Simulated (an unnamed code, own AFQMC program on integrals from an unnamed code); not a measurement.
**CH2B+ (singlet): AFQMC on the coupled-cluster ladder, aug-cc-pVDZ**

How near does AFQMC come to the top of the ladder for CH2B+ (singlet)?

The runs use the unnamed code, Gaussian basis, and an in-house AFQMC program on its integrals; all values are calculated; aug-cc-pVDZ, frozen cores.

Plan: PBE (unrestricted); CCSD(T) on RHF; r2SCAN (unrestricted); PBE0 (unrestricted); B3LYP (unrestricted); CCSDT(Q) on RHF; wB97M-V (unrestricted); CCSD(T) on RHF; B2PLYP (unrestricted); CCSD(T) on RHF; PBE (unrestricted); r2SCAN (unrestricted); PBE0 (unrestricted); B3LYP (unrestricted); wB97M-V (unrestricted); B2PLYP (unrestricted); Phaseless AFQMC, CISD trial on RHF; UHF; CCSD(T) on UHF; CCSDT(Q) on UHF; Phaseless AFQMC, CISD trial on UHF.

1 further run of the same task is left out (it didn't finish).

**1. The system**

The geometry is a PBE0/def2-TZVP stationary point (not a proven minimum) of the parent state, kept for this charge and spin.

4 atoms, charge 1, spin multiplicity 1.

Atoms are counted from 1 here; the program's logs count them from 0.

Bond lengths: B1–C2 1.382 Å, C2–H3 1.086 Å, C2–H4 1.086 Å. Angles: B1–C2–H3 121.6°, B1–C2–H4 121.6°, H3–C2–H4 116.9°.

Geometry (Å):

```xyz
4
charge 1, multiplicity 1
B     0.0000    0.0000    0.8265
C     0.0000    0.0000   -0.5553
H     0.0000   -0.9252   -1.1237
H     0.0000    0.9252   -1.1237
```

**2. PBE (unrestricted)**

in.yaml

```yaml
crystal:
  periodic: [false, false, false]
  atoms:
    - {symbol: B, position_ang: [0.000000, 0.000000, 0.826501]}
    - {symbol: C, position_ang: [0.000000, 0.000000, -0.555344]}
    - {symbol: H, position_ang: [0.000000, -0.925158, -1.123694]}
    - {symbol: H, position_ang: [0.000000, 0.925158, -1.123694]}
basis:
  gaussian: {orbitals: aug-cc-pVDZ}
total_charge: 1
magnetization: {spin_polarized: true, initial_magnetization: 0}
hamiltonian: {xc: {name: PBE}}
output: {orbitals: {seedname: orbitals}}
```

On the command line:

```sh
$ dft run in.yaml --threads 1 --pin off --events-out ev --progress --plain --max-ram 8192MiB --backend cpu
```

Output (excerpt; [...] marks lines left out):

```text
Functional definition: PBE
  name "PBE"
  cite "Perdew, Burke & Ernzerhof, Phys. Rev. Lett. 77, 3865 (1996) doi:10.1103/PhysRevLett.77.3865"
  parent pbe
[...]
551 factors; their error is unknown
[...]
mean field -1729.18326278 eV, -63.5463128248 hartree, gradient 9.6e-6 eV, S^2 1.002712; 7 other end points of the search recorded, 0 dependent functions left out
reference -1729.18329835 eV, -63.5463141319 hartree; 6, 6 occupied and 58, 58 virtual orbitals, 551 factors
Total energy: -1729.18329835 eV, -63.5463141319 hartree
```

Run time: 3.4 s. Hardware: 1 thread of AMD EPYC 7R13 (Zen 3), shared host; peak memory 1.7 GiB.

From the report: ⟨S²⟩ of the determinant 1.003 (pure singlet: 0.00). The determinant is far from a pure spin state, so its energy mixes those of several spin states (harmless only where they are near-degenerate, as at dissociation).

**3. CCSD(T) on RHF**

in.yaml, as its differences from that of step 2:

```diff
@@ -10,4 +10,3 @@
 total_charge: 1
-magnetization: {spin_polarized: true, initial_magnetization: 0}
-hamiltonian: {xc: {name: PBE}}
-output: {orbitals: {seedname: orbitals}}
+magnetization: {spin_polarized: false}
+correlation: {method: ccsd_t, electrons: outside_noble_gas, hamiltonian_folder: ham}
```

On the command line:

```sh
$ dft run in.yaml --threads 1 --pin off --events-out ev --progress --plain --max-ram 24576MiB --backend cuda --devices 0, --max-vram 18GiB
```

Output (excerpt; [...] marks lines left out):

```text
Functional definition: HF
  name "HF"
  cite "Fock, Z. Phys. 61, 126 (1930) doi:10.1007/BF01340294"
  parent pbe
[...]
636 factors; integrals over basis functions are off by at most 5.9e-4 eV
[...]
mean field -1719.31222451 eV, -63.1835588592 hartree, gradient 1.3e-6 eV, S^2 0.000000; 11 other end points of the search recorded, 0 dependent functions left out; unrestricted orbitals would lower it
[...]
reference -1719.31222451 eV, -63.1835588592 hartree; 4, 4 occupied and 58, 58 virtual orbitals, 636 factors
second order -5.07231589 eV of doubles, -0.00000000 eV of singles
cycle   1  -6.37168302 eV  change   -1.1e-6 eV  update   1.9e-6
perturbative correction -0.58963472 eV, -0.0216686763 hartree
WARN: these amplitudes may be one of several solutions (largest doubles amplitude 0.52, level shift 0.00 eV)
Total energy: -1726.27354226 eV, -63.4393825677 hartree
```

It took 9.5 s on 1 × NVIDIA H100 80GB HBM3 with 1 thread of AMD EPYC 7R13 (Zen 3), shared host; peak host memory 1.7 GiB.

From the report: correlation -6.9613 eV; T1 0.044; largest double amplitude 0.52. The report flags that the cluster equations may have other roots.

This run also writes the integrals to the folder ham.

**4. r2SCAN (unrestricted)**

in.yaml, as its differences from that of step 3:

```diff
@@ -10,3 +10,3 @@
 total_charge: 1
-magnetization: {spin_polarized: false}
-correlation: {method: ccsd_t, electrons: outside_noble_gas, hamiltonian_folder: ham}
+magnetization: {spin_polarized: true, initial_magnetization: 0}
+hamiltonian: {xc: {name: r2SCAN}}
```

On the command line:

```sh
$ dft run in.yaml --threads 1 --pin off --events-out ev --progress --plain --max-ram 8192MiB --backend cpu
```

Output (excerpt; [...] marks lines left out):

```text
Functional definition: r2SCAN
  name "r2SCAN"
  cite "Furness, Kaplan, Ning, Perdew & Sun, J. Phys. Chem. Lett. 11, 8208 (2020) doi:10.1021/acs.jpclett.0c02405"
  cite "Furness, Kaplan, Ning, Perdew & Sun, J. Phys. Chem. Lett. 11, 9248 (2020) doi:10.1021/acs.jpclett.0c03077"
  parent r2scan
[...]
551 factors; their error is unknown
[...]
mean field -1730.95277399 eV, -63.6113411622 hartree, gradient 1.2e-5 eV, S^2 1.005448; 5 other end points of the search recorded, 0 dependent functions left out
reference -1730.95278590 eV, -63.6113415997 hartree; 6, 6 occupied and 58, 58 virtual orbitals, 551 factors
Total energy: -1730.95278590 eV, -63.6113415997 hartree
```

Wall time 7.5 s (1 thread of AMD EPYC 7R13 (Zen 3), shared host); peak memory 1.7 GiB.

From the report: ⟨S²⟩ of the determinant 1.005 (pure singlet: 0.00). The determinant is far from a pure spin state, so its energy mixes those of several spin states (harmless only where they are near-degenerate, as at dissociation).

**5. PBE0 (unrestricted)**

in.yaml, as its differences from that of step 4:

```diff
@@ -11,2 +11,3 @@
 magnetization: {spin_polarized: true, initial_magnetization: 0}
-hamiltonian: {xc: {name: r2SCAN}}
+hamiltonian: {xc: {name: PBE0}}
+output: {orbitals: {seedname: orbitals}}
```

The command is unchanged.

Output (excerpt; [...] marks lines left out):

```text
Functional definition: PBE0
  name "PBE0"
  cite "Adamo & Barone, J. Chem. Phys. 110, 6158 (1999) doi:10.1063/1.478522"
  cite "Perdew, Burke & Ernzerhof, Phys. Rev. Lett. 77, 3865 (1996) doi:10.1103/PhysRevLett.77.3865"
  parent pbe
[...]
551 factors; their error is unknown
[...]
mean field -1729.63451311 eV, -63.5628959683 hartree, gradient 1.5e-5 eV, S^2 1.003178; 5 other end points of the search recorded, 0 dependent functions left out
reference -1729.63453875 eV, -63.5628969107 hartree; 6, 6 occupied and 58, 58 virtual orbitals, 551 factors
Total energy: -1729.63453875 eV, -63.5628969107 hartree
```

Run time: 3 s. Hardware: 1 thread of AMD EPYC 7R13 (Zen 3), shared host; peak memory 1.7 GiB.

From the report: ⟨S²⟩ of the determinant 1.003 (pure singlet: 0.00). The determinant is far from a pure spin state, so its energy mixes those of several spin states (harmless only where they are near-degenerate, as at dissociation).

**6. B3LYP (unrestricted)**

in.yaml, as its differences from that of step 5:

```diff
@@ -11,3 +11,2 @@
 magnetization: {spin_polarized: true, initial_magnetization: 0}
-hamiltonian: {xc: {name: PBE0}}
-output: {orbitals: {seedname: orbitals}}
+hamiltonian: {xc: {name: B3LYP}}
```

The command is unchanged.

Output (excerpt; [...] marks lines left out):

```text
Functional definition: B3LYP
  name "B3LYP"
  cite "Stephens, Devlin, Chabalowski & Frisch, J. Phys. Chem. 98, 11623 (1994) doi:10.1021/j100096a001"
  cite "Becke, Phys. Rev. A 38, 3098 (1988) doi:10.1103/PhysRevA.38.3098"
  cite "Lee, Yang & Parr, Phys. Rev. B 37, 785 (1988) doi:10.1103/PhysRevB.37.785"
  cite "Vosko, Wilk & Nusair, Can. J. Phys. 58, 1200 (1980) doi:10.1139/p80-159"
[...]
551 factors; their error is unknown
[...]
mean field -1732.12245435 eV, -63.6543261227 hartree, gradient 2.9e-5 eV, S^2 1.002393; 5 other end points of the search recorded, 0 dependent functions left out
reference -1732.12264797 eV, -63.6543332382 hartree; 6, 6 occupied and 58, 58 virtual orbitals, 551 factors
Total energy: -1732.12264797 eV, -63.6543332382 hartree
```

It took 3.7 s on 1 thread of AMD EPYC 7R13 (Zen 3), shared host; peak memory 1.7 GiB.

From the report: ⟨S²⟩ of the determinant 1.002 (pure singlet: 0.00). The determinant is far from a pure spin state, so its energy mixes those of several spin states (harmless only where they are near-degenerate, as at dissociation).

**7. CCSDT(Q) on RHF**

in.yaml, as its differences from that of step 6:

```diff
@@ -10,3 +10,3 @@
 total_charge: 1
-magnetization: {spin_polarized: true, initial_magnetization: 0}
-hamiltonian: {xc: {name: B3LYP}}
+magnetization: {spin_polarized: false}
+correlation: {method: ccsdt_q, electrons: outside_noble_gas}
```

On the command line:

```sh
$ dft run in.yaml --threads 1 --pin off --events-out ev --progress --plain --max-ram 24576MiB --backend cuda --devices 0, --max-vram 18GiB
```

Output (excerpt; [...] marks lines left out):

```text
Functional definition: HF
  name "HF"
  cite "Fock, Z. Phys. 61, 126 (1930) doi:10.1007/BF01340294"
  parent pbe
[...]
1017 factors; integrals over basis functions are off by at most 2.3e-7 eV
[...]
mean field -1719.31222716 eV, -63.1835589565 hartree, gradient 2.1e-6 eV, S^2 0.000000; 11 other end points of the search recorded, 0 dependent functions left out; unrestricted orbitals would lower it
[...]
reference -1719.31222716 eV, -63.1835589565 hartree; 4, 4 occupied and 58, 58 virtual orbitals, 1017 factors
second order -5.07232248 eV of doubles, -0.00000000 eV of singles
cycle   1  -5.61037466 eV  change   -5.4e-1 eV  update   1.2e-1
[...]
cycle  25  -7.06026424 eV  change    5.4e-7 eV  update   3.4e-7
perturbative correction -0.07036333 eV, -0.0025858047 hartree
WARN: these amplitudes may be one of several solutions (largest doubles amplitude 1.01, level shift 0.00 eV)
Total energy: -1726.44285473 eV, -63.4456046864 hartree
```

Run time: 14 s. Hardware: 1 × NVIDIA H100 80GB HBM3 with 1 thread of AMD EPYC 7R13 (Zen 3), shared host; peak host memory 1.7 GiB.

From the report: correlation -7.1306 eV; T1 0.109; largest double amplitude 1.01. The report flags that the cluster equations may have other roots.

**8. wB97M-V (unrestricted)**

in.yaml, as its differences from that of step 7:

```diff
@@ -10,3 +10,4 @@
 total_charge: 1
-magnetization: {spin_polarized: false}
-correlation: {method: ccsdt_q, electrons: outside_noble_gas}
+magnetization: {spin_polarized: true, initial_magnetization: 0}
+hamiltonian: {xc: {name: wB97M-V}}
+output: {orbitals: {seedname: orbitals}}
```

On the command line:

```sh
$ dft run in.yaml --threads 1 --pin off --events-out ev --progress --plain --max-ram 8192MiB --backend cpu
```

Output (excerpt; [...] marks lines left out):

```text
Functional definition: wB97M-V
  name "wB97M-V"
  cite "Mardirossian & Head-Gordon, J. Chem. Phys. 144, 214110 (2016) doi:10.1063/1.4952647"
  cite "Becke, J. Chem. Phys. 107, 8554 (1997) doi:10.1063/1.475007"
  cite "Vydrov & Van Voorhis, J. Chem. Phys. 133, 244103 (2010) doi:10.1063/1.3521275"
  # Of w^i u^j: cxij and so on, Table III.
[...]
  gx(w, u) = 1 - cx + cx01*u + cx10*w
[...]
      + integral(e_c_pw_mod_opposite_spin*gos(b97_w_opposite, b97_u_opposite)) + vv10(b, c)
551 factors; their error is unknown
315 factors; integrals over basis functions are off by at most 7.7e-6 eV
[...]
mean field -1730.91767715 eV, -63.6100513770 hartree, gradient 1.7e-5 eV, S^2 1.001665; 5 other end points of the search recorded, 0 dependent functions left out
reference -1730.91771787 eV, -63.6100528736 hartree; 6, 6 occupied and 58, 58 virtual orbitals, 551 factors
Total energy: -1730.91771787 eV, -63.6100528736 hartree
```

Wall time 12 s (1 thread of AMD EPYC 7R13 (Zen 3), shared host); peak memory 1.7 GiB.

From the report: ⟨S²⟩ of the determinant 1.002 (pure singlet: 0.00). The determinant is far from a pure spin state, so its energy mixes those of several spin states (harmless only where they are near-degenerate, as at dissociation).

**9. CCSD(T) on RHF**

in.yaml, as its differences from that of step 8:

```diff
@@ -8,6 +8,5 @@
 basis:
-  gaussian: {orbitals: aug-cc-pVDZ}
+  gaussian: {orbitals: "def2-TZVPPD.json"}
 total_charge: 1
-magnetization: {spin_polarized: true, initial_magnetization: 0}
-hamiltonian: {xc: {name: wB97M-V}}
-output: {orbitals: {seedname: orbitals}}
+magnetization: {spin_polarized: false}
+correlation: {method: ccsd_t, electrons: outside_noble_gas}
```

On the command line:

```sh
$ dft run in.yaml --threads 1 --pin off --events-out ev --progress --plain --max-ram 24576MiB --backend cuda --devices 0, --max-vram 18GiB
```

Output (excerpt; [...] marks lines left out):

```text
Functional definition: HF
  name "HF"
  cite "Fock, Z. Phys. 61, 126 (1930) doi:10.1007/BF01340294"
  parent pbe
[...]
630 factors; integrals over basis functions are off by at most 1.1e-3 eV
[...]
mean field -1719.73663362 eV, -63.1991556063 hartree, gradient 1.4e-6 eV, S^2 0.000000; 10 other end points of the search recorded, 0 dependent functions left out; unrestricted orbitals would lower it
[...]
2 core orbitals not correlated: weight in the atoms' cores, before any rotation towards them, 1.000 or more for the frozen orbitals, at most 0.000 for the correlated occupied ones
reference -1719.73663362 eV, -63.1991556063 hartree; 4, 4 occupied and 102, 102 virtual orbitals, 630 factors
second order -5.98255512 eV of doubles, -0.00000000 eV of singles
cycle   1  -7.13664942 eV  change   -2.0e-6 eV  update   2.5e-6
perturbative correction -0.63129873 eV, -0.0231998005 hartree
Total energy: -1727.50458177 eV, -63.4846224355 hartree
```

Run time: 11 s. Hardware: 1 × NVIDIA H100 80GB HBM3 with 1 thread of AMD EPYC 7R13 (Zen 3), shared host; peak host memory 1.7 GiB.

From the report: correlation -7.7679 eV; T1 0.040; largest double amplitude 0.46.

**10. B2PLYP (unrestricted)**

in.yaml, as its differences from that of step 9:

```diff
@@ -8,5 +8,6 @@
 basis:
-  gaussian: {orbitals: "def2-TZVPPD.json"}
+  gaussian: {orbitals: aug-cc-pVDZ}
 total_charge: 1
-magnetization: {spin_polarized: false}
-correlation: {method: ccsd_t, electrons: outside_noble_gas}
+magnetization: {spin_polarized: true, initial_magnetization: 0}
+hamiltonian: {xc: {name: B2PLYP}}
+correlation: {electrons: outside_noble_gas}
```

On the command line:

```sh
$ dft run in.yaml --threads 1 --pin off --events-out ev --progress --plain --max-ram 8192MiB --backend cpu
```

Output (excerpt; [...] marks lines left out):

```text
Functional definition: B2PLYP
  name "B2PLYP"
  cite "Grimme, J. Chem. Phys. 124, 034108 (2006) doi:10.1063/1.2148954"
  cite "Becke, Phys. Rev. A 38, 3098 (1988) doi:10.1103/PhysRevA.38.3098"
  cite "Lee, Yang & Parr, Phys. Rev. B 37, 785 (1988) doi:10.1103/PhysRevB.37.785"
[...]
636 factors; integrals over basis functions are off by at most 5.9e-4 eV
[...]
mean field -1728.71076966 eV, -63.5289490227 hartree, gradient 3.8e-6 eV, S^2 1.003653; 7 other end points of the search recorded, 0 dependent functions left out
2 core orbitals not correlated: weight in the atoms' cores, before any rotation towards them, 1.000 or more for the frozen orbitals, at most 0.000 for the correlated occupied ones
reference -1728.71089036 eV, -63.5289534584 hartree; 4, 4 occupied and 58, 58 virtual orbitals, 636 factors
second order -4.78891665 eV of doubles, -0.00000000 eV of singles
Total energy: -1730.00389786 eV, -63.5764706075 hartree
```

It took 5.5 s on 1 thread of AMD EPYC 7R13 (Zen 3), shared host; peak memory 1.7 GiB.

From the report: ⟨S²⟩ of the determinant 1.004 (pure singlet: 0.00). The determinant is far from a pure spin state, so its energy mixes those of several spin states (harmless only where they are near-degenerate, as at dissociation).

**11. CCSD(T) on RHF**

in.yaml, as its differences from that of step 10:

```diff
@@ -8,6 +8,5 @@
 basis:
-  gaussian: {orbitals: aug-cc-pVDZ}
+  gaussian: {orbitals: "def2-QZVPPD.json"}
 total_charge: 1
-magnetization: {spin_polarized: true, initial_magnetization: 0}
-hamiltonian: {xc: {name: B2PLYP}}
-correlation: {electrons: outside_noble_gas}
+magnetization: {spin_polarized: false}
+correlation: {method: ccsd_t, electrons: outside_noble_gas}
```

On the command line:

```sh
$ dft run in.yaml --threads 1 --pin off --events-out ev --progress --plain --max-ram 24576MiB --backend cuda --devices 0, --max-vram 18GiB
```

Output (excerpt; [...] marks lines left out):

```text
Functional definition: HF
  name "HF"
  cite "Fock, Z. Phys. 61, 126 (1930) doi:10.1007/BF01340294"
  parent pbe
[...]
1115 factors; integrals over basis functions are off by at most 8.4e-4 eV
[...]
mean field -1719.81087770 eV, -63.2018840258 hartree, gradient 2.5e-6 eV, S^2 0.000000; 11 other end points of the search recorded, 0 dependent functions left out; unrestricted orbitals would lower it
[...]
2 core orbitals not correlated: weight in the atoms' cores, before any rotation towards them, 1.000 or more for the frozen orbitals, at most 0.000 for the correlated occupied ones
reference -1719.81087770 eV, -63.2018840258 hartree; 4, 4 occupied and 186, 186 virtual orbitals, 1115 factors
second order -6.34826624 eV of doubles, -0.00000000 eV of singles
cycle   1  -7.39810090 eV  change   -2.4e-6 eV  update   3.3e-6
perturbative correction -0.64344199 eV, -0.0236460571 hartree
Total energy: -1727.85242060 eV, -63.4974052765 hartree
```

Run time: 12 s. Hardware: 1 × NVIDIA H100 80GB HBM3 with 1 thread of AMD EPYC 7R13 (Zen 3), shared host; peak host memory 1.7 GiB.

From the report: correlation -8.0415 eV; T1 0.040; largest double amplitude 0.44.

**12. PBE (unrestricted)**

in.yaml, as its differences from that of step 11:

```diff
@@ -8,5 +8,6 @@
 basis:
-  gaussian: {orbitals: "def2-QZVPPD.json"}
+  gaussian: {orbitals: def2-TZVPD}
 total_charge: 1
-magnetization: {spin_polarized: false}
-correlation: {method: ccsd_t, electrons: outside_noble_gas}
+magnetization: {spin_polarized: true, initial_magnetization: 0}
+hamiltonian: {xc: {name: PBE}}
+output: {orbitals: {seedname: orbitals}}
```

On the command line:

```sh
$ dft run in.yaml --threads 1 --pin off --events-out ev --progress --plain --max-ram 8192MiB --backend cpu
```

Output (excerpt; [...] marks lines left out):

```text
Functional definition: PBE
  name "PBE"
  cite "Perdew, Burke & Ernzerhof, Phys. Rev. Lett. 77, 3865 (1996) doi:10.1103/PhysRevLett.77.3865"
  parent pbe
[...]
441 factors; their error is unknown
[...]
mean field -1729.63458348 eV, -63.5628985544 hartree, gradient 8.8e-6 eV, S^2 1.003182; 7 other end points of the search recorded, 0 dependent functions left out
reference -1729.63462180 eV, -63.5628999628 hartree; 6, 6 occupied and 86, 86 virtual orbitals, 441 factors
Total energy: -1729.63462180 eV, -63.5628999628 hartree
```

It took 4.3 s on 1 thread of AMD EPYC 7R13 (Zen 3), shared host; peak memory 1.7 GiB.

From the report: ⟨S²⟩ of the determinant 1.003 (pure singlet: 0.00). The determinant is far from a pure spin state, so its energy mixes those of several spin states (harmless only where they are near-degenerate, as at dissociation).

**13. r2SCAN (unrestricted)**

in.yaml, as its differences from that of step 12:

```diff
@@ -11,3 +11,2 @@
 magnetization: {spin_polarized: true, initial_magnetization: 0}
-hamiltonian: {xc: {name: PBE}}
-output: {orbitals: {seedname: orbitals}}
+hamiltonian: {xc: {name: r2SCAN}}
```

The command is unchanged.

Output (excerpt; [...] marks lines left out):

```text
Functional definition: r2SCAN
  name "r2SCAN"
  cite "Furness, Kaplan, Ning, Perdew & Sun, J. Phys. Chem. Lett. 11, 8208 (2020) doi:10.1021/acs.jpclett.0c02405"
  cite "Furness, Kaplan, Ning, Perdew & Sun, J. Phys. Chem. Lett. 11, 9248 (2020) doi:10.1021/acs.jpclett.0c03077"
  parent r2scan
[...]
441 factors; their error is unknown
[...]
mean field -1731.39875720 eV, -63.6277307429 hartree, gradient 6.2e-6 eV, S^2 1.006233; 5 other end points of the search recorded, 0 dependent functions left out
reference -1731.39877076 eV, -63.6277312414 hartree; 6, 6 occupied and 86, 86 virtual orbitals, 441 factors
Total energy: -1731.39877076 eV, -63.6277312414 hartree
```

Run time: 10 s. Hardware: 1 thread of AMD EPYC 7R13 (Zen 3), shared host; peak memory 1.7 GiB.

From the report: ⟨S²⟩ of the determinant 1.006 (pure singlet: 0.00). The determinant is far from a pure spin state, so its energy mixes those of several spin states (harmless only where they are near-degenerate, as at dissociation).

**14. PBE0 (unrestricted)**

in.yaml, as its differences from that of step 13:

```diff
@@ -11,2 +11,3 @@
 magnetization: {spin_polarized: true, initial_magnetization: 0}
-hamiltonian: {xc: {name: r2SCAN}}
+hamiltonian: {xc: {name: PBE0}}
+output: {orbitals: {seedname: orbitals}}
```

Launched as before.

Output (excerpt; [...] marks lines left out):

```text
Functional definition: PBE0
  name "PBE0"
  cite "Adamo & Barone, J. Chem. Phys. 110, 6158 (1999) doi:10.1063/1.478522"
  cite "Perdew, Burke & Ernzerhof, Phys. Rev. Lett. 77, 3865 (1996) doi:10.1103/PhysRevLett.77.3865"
  parent pbe
[...]
441 factors; their error is unknown
[...]
mean field -1730.05354914 eV, -63.5782952583 hartree, gradient 2.5e-5 eV, S^2 1.003675; 5 other end points of the search recorded, 0 dependent functions left out
reference -1730.05357780 eV, -63.5782963118 hartree; 6, 6 occupied and 86, 86 virtual orbitals, 441 factors
Total energy: -1730.05357780 eV, -63.5782963118 hartree
```

Wall time 4.1 s (1 thread of AMD EPYC 7R13 (Zen 3), shared host); peak memory 1.7 GiB.

From the report: ⟨S²⟩ of the determinant 1.004 (pure singlet: 0.00). The determinant is far from a pure spin state, so its energy mixes those of several spin states (harmless only where they are near-degenerate, as at dissociation).

[end of part 1 of 2]
